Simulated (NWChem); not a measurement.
# SVWN5/def2-TZVPP run of CH2S (methanethial)

What is the vertical singlet–triplet gap of CH2S (methanethial) at SVWN5/def2-TZVPP? 

Program for the calculation: NWChem 7.3.0.

1 further run of the same task is left out (set aside as unsound or not needed). Runs told in other sessions of the task aren't counted.

**Measured values to compare with.**

NIST CCCBDB quotes, for the gas: dipole moment 1.65 D.

How close the calculation comes is told below.

## 1. Starting point

CH2S has 4 atoms, charge 0, and is taken as a singlet. As SMILES, `C=S`. The shape is that of a PBE0-D4/def2-TZVP optimisation.

Bond lengths: C1–S2 1.599 Å, C1–H3 1.090 Å, C1–H4 1.090 Å. Angles: S2–C1–H3 122.2°, S2–C1–H4 122.2°, H3–C1–H4 115.6°.

## 2. Energy and gradient at SVWN5/def2-TZVPP

ch2s.nw

```
start ch2s
memory total 2200 mb

geometry units au noautosym nocenter noautoz
  C  -0.18160268 -0.06338141 -0.07594809
  S   2.47249876  0.86273556  1.03388806
  H  -1.83692718 -0.33502954  1.12075877
  H  -0.45395001 -0.46432461 -2.07869874
end

basis spherical bse
  * library def2-TZVPP
end

dft
  xc slater vwn_5
  grid fine
  convergence energy 1e-08
  iterations 100
  mulliken
  noprint "final vectors analysis"
end

task dft gradient
```

Command:

```console
$ nwchem ch2s.nw > ch2s.out
```

Output:

```text
[...]
          Wavefunction type:  closed shell.
          No. of atoms     :     4
          No. of electrons :    24
[...]
          Charge           :     0
          Spin multiplicity:     1
[...]
          AO basis - number of functions:   101
[...]
              XC Information
              --------------
                        Slater Exchange Functional  1.000 local
                      VWN V Correlation Functional  1.000 local
[...]
 d= 0,ls=0.0,diis     1   -435.6937592806 -4.81D+02  8.69D-03  1.23D+00     1.2
[...]
 d= 0,ls=0.0,diis    11   -435.7471675507 -4.27D-10  1.72D-07  4.85D-10     9.9
         Total DFT energy =     -435.747167550747
      One electron energy =     -691.477585783474
           Coulomb energy =      240.724302746036
    Exchange-Corr. energy =      -30.022186489977
 Nuclear repulsion energy =       45.028301976667
[...]
      Total Density - Mulliken Population Analysis
     ---------------------------------------------
    Atom       Charge   Shell Charges
 -----------   ------   -------------------------------------------------------
    1 C    6     6.20   0.84  1.13  0.55  0.63  0.12  1.29  1.16  0.41  0.01  0.05  0.00
    2 S   16    16.15   2.01  0.46  1.49  1.14  0.78  4.18  1.66  0.99  2.19  1.14  0.00  0.04  0.07  0.01
    3 H    1     0.83   0.26  0.44  0.10  0.01  0.02  0.00
    4 H    1     0.83   0.26  0.44  0.10  0.01  0.02  0.00
[...]
  wavefunction    = closed shell
                         DFT ENERGY GRADIENTS
    atom               coordinates                        gradient
                 x          y          z           x          y          z
   1 C      -0.181603  -0.063381  -0.075948   -0.004690  -0.001639  -0.001967
   2 S       2.472499   0.862736   1.033888   -0.000958  -0.000334  -0.000400
   3 H      -1.836927  -0.335030   1.120759    0.005106   0.000773  -0.004099
   4 H      -0.453950  -0.464325  -2.078699    0.000542   0.001200   0.006465
[...]
```

Run time: 15 s. Hardware: 1 thread of Intel Xeon 6975P-C (Granite Rapids), shared host; peak memory 0.12 GiB.

## 3. The triplet: a single-point energy at USVWN5/def2-TZVPP

struct.xyz

```xyz
4
CH2S
C     -0.096100    -0.033540    -0.040190
S      1.308390     0.456540     0.547110
H     -0.972060    -0.177290     0.593080
H     -0.240220    -0.245710    -1.100000
```

run.py

```python
from ase.io import read
from ase.calculators.nwchem import NWChem

atoms = read('struct.xyz')

calc = NWChem(
    label='struct',
    theory='dft',
    memory='2200 mb',
    basis='def2-TZVPP',
    basispar='spherical bse',
    dft={'xc': 'slater vwn_5', 'mult': '3', 'grid': 'fine', 'convergence': 'energy 1e-08', 'iterations': '100', 'mulliken': None},
    task='energy',
)
atoms.calc = calc

print(f"energy = {atoms.get_potential_energy():.6f} eV")
```

Command:

```console
$ export ASE_NWCHEM_COMMAND="nwchem PREFIX.nwi > PREFIX.nwo"
$ python run.py
```

Output:

```text
energy = -11855.423327 eV
```

The calculator wrote struct.nwi:

```
title "struct"

permanent_dir struct

scratch_dir struct

start struct

geometry units angstrom nocenter noautosym noautoz
  C  -9.6100000000000005e-02 -3.3540000000000000e-02 -4.0189999999999997e-02
  S  1.3083899999999999e+00 4.5654000000000000e-01 5.4710999999999999e-01
  H  -9.7206000000000004e-01 -1.7729000000000000e-01 5.9308000000000005e-01
  H  -2.4021999999999999e-01 -2.4571000000000001e-01 -1.1000000000000001e+00
end

memory 2200 mb

basis spherical bse noprint
   * library def2-TZVPP
end

dft
  xc slater vwn_5
  mult 3
  grid fine
  convergence energy 1e-08
  iterations 100
  mulliken
end

task dft energy
```

struct.nwo:

```text
Northwest Computational Chemistry Package (NWChem) 7.3.0
             --------------------------------------------------------

           Job information
           ---------------

    nwchem branch   = 7.3.0
    use scalapack   = T
    input           = struct.nwi
    prefix          = struct.
    data base       = struct/struct.db
    status          = startup
    nproc           =        1

           Memory information
           ------------------

    heap     =     72089598 doubles =      550.0 Mbytes
    stack    =     72089595 doubles =      550.0 Mbytes
    global   =    144179200 doubles =     1100.0 Mbytes (distinct from heap & stack)
    total    =    288358393 doubles =     2200.0 Mbytes
    verify   = yes
    hardfail = no

           Directory information
           ---------------------

  0 permanent = struct
  0 scratch   = struct

                                NWChem Input Module
                                -------------------

                                      struct
                                      ------

 Scaling coordinates for geometry "geometry" by  1.889725989
 (inverse scale =  0.529177249)

                             Geometry "geometry" -> ""
                             -------------------------

 Output coordinates in angstroms (scale by  1.889725989 to convert to a.u.)

  No.       Tag          Charge          X              Y              Z
 ---- ---------------- ---------- -------------- -------------- --------------
    1 C                    6.0000    -0.09610000    -0.03354000    -0.04019000
    2 S                   16.0000     1.30839000     0.45654000     0.54711000
    3 H                    1.0000    -0.97206000    -0.17729000     0.59308000
    4 H                    1.0000    -0.24022000    -0.24571000    -1.10000000

      Atomic Mass
      -----------

[... 6 lines left out ...]
            Nuclear Dipole moment (a.u.)
[... 55 lines left out ...]
  convergence criterion.
[... 16 lines left out ...]
          Convergence on density requested:  1.00D-05
[... 19 lines left out ...]
          Spatial weights used:  Erf1
[... 3 lines left out ...]
          Convergence aids based upon iterative change in
[... 80 lines left out ...]
         Total DFT energy =     -435.678774910883
[... 1 line left out ...]
           Coulomb energy =      240.492187219590
[... 1 line left out ...]
 Nuclear repulsion energy =       45.028305142534
[... 723 lines left out ...]
                     DFT Final Beta Molecular Orbital Analysis
[... 780 lines left out ...]
   alpha     41     42     43     44     45     46     47     48     49     50
    beta     41     43     44     42     45     46     48     47     49     50
 overlap   0.988  0.986  1.000  0.999  1.000  1.000  0.999  0.914  0.914  0.996

   alpha     51     52     53     54     55     56     57     58     59     60
    beta     51     52     53     55     54     56     57     58     59     60
 overlap   0.999  0.999  0.994  0.998  1.000  1.000  0.999  1.000  1.000  1.000

   alpha     61     62     63     64     65     66     67     68     69     70
    beta     61     62     63     64     65     67     66     68     69     70
 overlap   1.000  1.000  1.000  1.000  1.000  0.999  1.000  1.000  1.000  1.000

   alpha     71     72     73     74     75     76     77     78     79     80
    beta     71     72     73     74     75     76     77     78     79     80
 overlap   0.999  1.000  1.000  0.999  0.999  0.999  0.999  1.000  1.000  1.000

   alpha     81     82     83     84     85     86     87     88     89     90
    beta     81     82     83     84     85     86     87     88     89     90
 overlap   1.000  1.000  1.000  1.000  1.000  1.000  1.000  1.000  1.000  1.000

   alpha     91     92     93     94     95     96     97     98     99    100
    beta     91     92     93     94     95     96     97     98     99    100
 overlap   1.000  1.000  1.000  1.000  1.000  1.000  1.000  1.000  1.000  1.000

   alpha    101
    beta    101
 overlap   1.000

     --------------------------
     Expectation value of S2:
     --------------------------
      <S2> =      2.0022 (Exact =     2.0000)

 center of mass
 --------------
 x =   1.62136463 y =   0.56574351 z =   0.67797939

 moments of inertia (a.u.)
 ------------------
          28.183871220932         -26.987353534539         -30.219345453602
         -26.987353534539          97.290923916973         -11.531107605614
         -30.219345453602         -11.531107605614          88.020521339595

     Multipole analysis of the density
     ---------------------------------

     L   x y z        total         alpha         beta         nuclear
     -   - - -        -----         -----         ----         -------
     0   0 0 0     -0.000000    -13.000000    -11.000000     24.000000

     1   1 0 0     -0.216654    -19.648429    -16.747709     36.179484
[... 8 lines of this table left out ...]
     2   0 0 2    -13.521199    -20.692697    -15.542989     22.714486

 Task  times  cpu:        9.1s     wall:        9.1s
 Total times  cpu:        9.1s     wall:        9.1s
```

Run time: 10 s. Hardware: 1 thread of Intel Xeon 6975P-C (Granite Rapids), shared host; peak memory 0.11 GiB.

## 4. Summary of results

Level: SVWN5/def2-TZVPP.

| quantity | value |
| --- | --- |
| singlet: total energy | -435.74717 Eh |
| singlet: dipole moment | 1.62 D |
| singlet: largest force on an atom | 0.339 eV/Å |
| triplet: total energy | -435.67877 Eh |
| triplet: dipole moment | 0.63 D |
| triplet: HOMO energy (highest over α and β) | -3.79 eV |
| triplet: ⟨S²⟩ | 2.002 |
| vertical energy of the triplet above the singlet | 1.861 eV |

What this shows: At this shape the triplet lies 1.86 eV (43 kcal/mol) above the singlet. The largest force (singlet) is 0.34 eV/Å: the shape isn't a stationary point for this species at this level. At SVWN5/def2-TZVPP: The measured dipole moment is 1.65 D (NIST CCCBDB); the computed value is 0.03 D (1.6 %) too low.
